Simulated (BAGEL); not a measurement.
**C4H6 (SMILES CC1=CC1): HF/3-21G (density fitting with cc-pvqz-jkfit)**

Aim: the energy change on altering one bond length of C4H6 at HF/3-21G (density fitting with cc-pvqz-jkfit), from 2 runs. 

The calculation is run with BAGEL 1.2.2.

2 further runs of the same task are left out: 2 set aside as unsound or not needed. Runs told in other sessions of the task aren't counted.

**What was measured.**

NIST CCCBDB quotes, for the gas: dipole moment 0.84 D.

How close the calculation comes is told below.

### Step 1. The molecule

C4H6: 10 atoms, total charge 0, spin state singlet. SMILES: `CC1=CC1`. The coordinates come from a PBE0-D4/def2-TZVP relaxation.

Bond lengths: C1–C2 1.466 Å, C2–C3 1.289 Å, C2–C4 1.499 Å, C3–C4 1.499 Å, C1–H5 1.091 Å, C1–H6 1.094 Å, C1–H7 1.094 Å, C3–H8 1.077 Å, C4–H9 1.092 Å, C4–H10 1.092 Å. Some angles: C1–C2–C3 152.0°, C1–C2–C4 143.5°, C3–C2–C4 64.5°, C2–C3–C4 64.5°, C2–C4–C3 50.9°, C2–C1–H5 111.7°, C2–C1–H6 110.4°, C2–C1–H7 110.4°, C2–C3–H8 150.2°, C4–C3–H8 145.2°.

### Step 2. A single-point energy at HF/3-21G (density fitting with cc-pvqz-jkfit)

Contents of input.json:

```json
{ "bagel" : [

{
  "title" : "molecule",
  "basis" : "3-21g",
  "df_basis" : "cc-pvqz-jkfit",
  "angstrom" : "true",
  "geometry" : [
    { "atom" : "C", "xyz" : [   -1.052000,    0.764450,   -0.696000 ] },
    { "atom" : "C", "xyz" : [   -0.077490,   -0.131870,   -0.065620 ] },
    { "atom" : "C", "xyz" : [    0.394240,   -1.304990,    0.184780 ] },
    { "atom" : "C", "xyz" : [    1.141980,   -0.163730,    0.805090 ] },
    { "atom" : "H", "xyz" : [   -1.795560,    0.210480,   -1.271520 ] },
    { "atom" : "H", "xyz" : [   -1.567100,    1.360960,    0.062940 ] },
    { "atom" : "H", "xyz" : [   -0.545630,    1.469970,   -1.361510 ] },
    { "atom" : "H", "xyz" : [    0.347530,   -2.374650,    0.071740 ] },
    { "atom" : "H", "xyz" : [    1.046760,    0.029530,    1.875710 ] },
    { "atom" : "H", "xyz" : [    2.107280,    0.139860,    0.394370 ] }
  ]
},
{
  "title" : "hf"
},
{
  "title" : "print",
  "file" : "orbitals.molden",
  "orbitals" : "true"
}

]}
```

Launch:

```bash
$ BAGEL_NUM_THREADS=1 BAGEL input.json > input.out
```

The program printed:

```text
* using 1 threads per process

  ===============================================================
  ===============================================================

  *** Geometry ***

  { "atom" : "C", "xyz" : [     -1.987992,      1.444601,     -1.315249 ] },
  { "atom" : "C", "xyz" : [     -0.146435,     -0.249198,     -0.124004 ] },
  { "atom" : "C", "xyz" : [      0.745006,     -2.466074,      0.349184 ] },
  { "atom" : "C", "xyz" : [      2.158029,     -0.309405,      1.521400 ] },
  { "atom" : "H", "xyz" : [     -3.393117,      0.397750,     -2.402825 ] },
  { "atom" : "H", "xyz" : [     -2.961390,      2.571842,      0.118939 ] },
  { "atom" : "H", "xyz" : [     -1.031091,      2.777841,     -2.572881 ] },
  { "atom" : "H", "xyz" : [      0.656737,     -4.487438,      0.135569 ] },
  { "atom" : "H", "xyz" : [      1.978090,      0.055804,      3.544578 ] },
  { "atom" : "H", "xyz" : [      3.982182,      0.264297,      0.745251 ] },

  Number of auxiliary basis functions:      730

  Since a DF basis is specified, we compute 2- and 3-index integrals:
    o Being stored without compression. Storage requirement is 0.013 GB

  Number of basis functions:       48
  Number of electrons      :       30

    * METHOD: MOLECULE                             0.49

  *** RHF ***

  === Nuclear Repulsion ===
   108.7347704918

      * DIIS with orbital gradients will be used.

  === RHF iteration (3-21g) ===
      0       -153.92341128          0.01785806           0.04
      1       -153.98367522          0.00421854           0.04
      2       -153.98824236          0.00149912           0.04
      3       -153.98873808          0.00014796           0.04
      4       -153.98874647          0.00006067           0.04
      5       -153.98874765          0.00001998           0.04
      6       -153.98874785          0.00000913           0.04
      7       -153.98874790          0.00000528           0.04
      8       -153.98874791          0.00000088           0.04
      9       -153.98874791          0.00000026           0.04
     10       -153.98874791          0.00000008           0.04
     11       -153.98874791          0.00000002           0.04
     12       -153.98874791          0.00000001           0.04
    * SCF iteration converged.

    * Permanent dipole moment:
           (    0.281050,    -0.072660,     0.195445) a.u.

    * METHOD: HF                                   0.65

    * METHOD: PRINT                                0.01

  ===============================================================
```

Run time: 1.3 s. Hardware: 1 thread of Arm Neoverse V1, shared host; peak memory 0.091 GiB.

### Step 3. The distorted shape, same level

Contents of job.json:

```json
{ "bagel": [

{
  "title": "molecule",
  "basis": "3-21g",
  "df_basis": "cc-pvqz-jkfit",
  "angstrom": true,
  "geometry": [
    { "atom": "C", "xyz": [   -1.341574,    0.673378,   -0.572791 ] },
    { "atom": "C", "xyz": [   -0.367064,   -0.222942,    0.057589 ] },
    { "atom": "C", "xyz": [    0.104666,   -1.396062,    0.307989 ] },
    { "atom": "C", "xyz": [    0.852406,   -0.254802,    0.928299 ] },
    { "atom": "H", "xyz": [   -2.085134,    0.119408,   -1.148311 ] },
    { "atom": "H", "xyz": [   -1.856674,    1.269888,    0.186149 ] },
    { "atom": "H", "xyz": [   -0.835204,    1.378898,   -1.238301 ] },
    { "atom": "H", "xyz": [    0.057956,   -2.465722,    0.194949 ] },
    { "atom": "H", "xyz": [    0.757186,   -0.061542,    1.998919 ] },
    { "atom": "H", "xyz": [    2.107280,    0.139860,    0.394370 ] }
  ]
},
{
  "title": "hf"
},
{
  "title": "print",
  "file": "orbitals.molden",
  "orbitals": true
}

]}
```

Launch:

```bash
$ BAGEL_NUM_THREADS=1 BAGEL job.json > job.out
```

The program printed:

```text
* using 1 threads per process

  ===============================================================
  ===============================================================

  *** Geometry ***

  { "atom" : "C", "xyz" : [     -2.535207,      1.272500,     -1.082418 ] },
  { "atom" : "C", "xyz" : [     -0.693650,     -0.421299,      0.108827 ] },
  { "atom" : "C", "xyz" : [      0.197790,     -2.638175,      0.582015 ] },
  { "atom" : "C", "xyz" : [      1.610814,     -0.481506,      1.754231 ] },
  { "atom" : "H", "xyz" : [     -3.940332,      0.225648,     -2.169993 ] },
  { "atom" : "H", "xyz" : [     -3.508605,      2.399741,      0.351771 ] },
  { "atom" : "H", "xyz" : [     -1.578307,      2.605740,     -2.340050 ] },
  { "atom" : "H", "xyz" : [      0.109521,     -4.659539,      0.368400 ] },
  { "atom" : "H", "xyz" : [      1.430874,     -0.116298,      3.777409 ] },
  { "atom" : "H", "xyz" : [      3.982182,      0.264297,      0.745251 ] },

  Number of auxiliary basis functions:      730

  Since a DF basis is specified, we compute 2- and 3-index integrals:
    o Being stored without compression. Storage requirement is 0.013 GB

  Number of basis functions:       48
  Number of electrons      :       30

    * METHOD: MOLECULE                             0.50

  *** RHF ***

  === Nuclear Repulsion ===
   107.6290966813

      * DIIS with orbital gradients will be used.

  === RHF iteration (3-21g) ===
      0       -153.88295011          0.01742982           0.05
      1       -153.94154849          0.00420071           0.05
      2       -153.94619272          0.00157718           0.05
      3       -153.94674433          0.00014778           0.05
      4       -153.94675422          0.00006170           0.05
      5       -153.94675533          0.00001687           0.05
      6       -153.94675550          0.00000749           0.04
      7       -153.94675554          0.00000421           0.04
      8       -153.94675555          0.00000110           0.05
      9       -153.94675555          0.00000042           0.05
     10       -153.94675555          0.00000012           0.04
     11       -153.94675555          0.00000004           0.04
     12       -153.94675555          0.00000001           0.05
     13       -153.94675555          0.00000000           0.05
    * SCF iteration converged.

    * Permanent dipole moment:
           (    0.498610,    -0.004050,     0.163067) a.u.

    * METHOD: HF                                   0.75

    * METHOD: PRINT                                0.01

  ===============================================================
```

It took 1.4 s on 1 thread of Arm Neoverse V1, shared host; peak memory 0.091 GiB.

### Step 4. Results

Level: HF/3-21G (density fitting with cc-pvqz-jkfit).

| quantity | value |
| --- | --- |
| first shape: total energy | -153.98875 Eh |
| first shape: dipole moment | 0.89 D |
| first shape: HOMO energy | -9.26 eV |
| first shape: LUMO energy | 5.16 eV |
| first shape: HOMO–LUMO gap | 14.42 eV |
| distorted shape: total energy | -153.94676 Eh |
| distorted shape: dipole moment | 1.33 D |
| distorted shape: HOMO energy | -9.07 eV |
| distorted shape: LUMO energy | 5.03 eV |
| distorted shape: HOMO–LUMO gap | 14.10 eV |
| energy change with the C4–H10 bond stretched from 1.092 to 1.420 Å | 1.143 eV |

With the C4–H10 bond stretched from 1.092 to 1.420 Å the energy rises by 1.14 eV (26 kcal/mol). The first shape isn't relaxed at this level, so the change isn't measured from a minimum. The measured dipole moment is 0.84 D (NIST CCCBDB); the computed value is 0.05 D (6 %) too high.
